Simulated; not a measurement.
With PBE in a plane-wave PAW code, Sc in the hcp (Mg type) structure (P6_3/mmc) relaxes to a = 3.319 Å, c = 5.163 Å. Sc has 12 nearest neighbours from 3.22 Å (anticuboctahedral).

Electronic character: metallic (no gap).

Measured, for comparison: V (Å³/atom) 24.77 [static lattice; 0 K; as given in K. Lejaeghere, V. Van Speybroeck, G. Van Oost et al., Critical reviews in solid state and materials sciences (2013), arXiv:1204.2733] against 24.64. The calculation is for a static lattice.

The PBE relaxation kept the symmetry of its start. No spin polarisation was allowed. Axis ratios of metals converge slowly with the k-mesh, so a and c are less sure than the volume.

Potentials: the earlier of the program's two PAW sets.
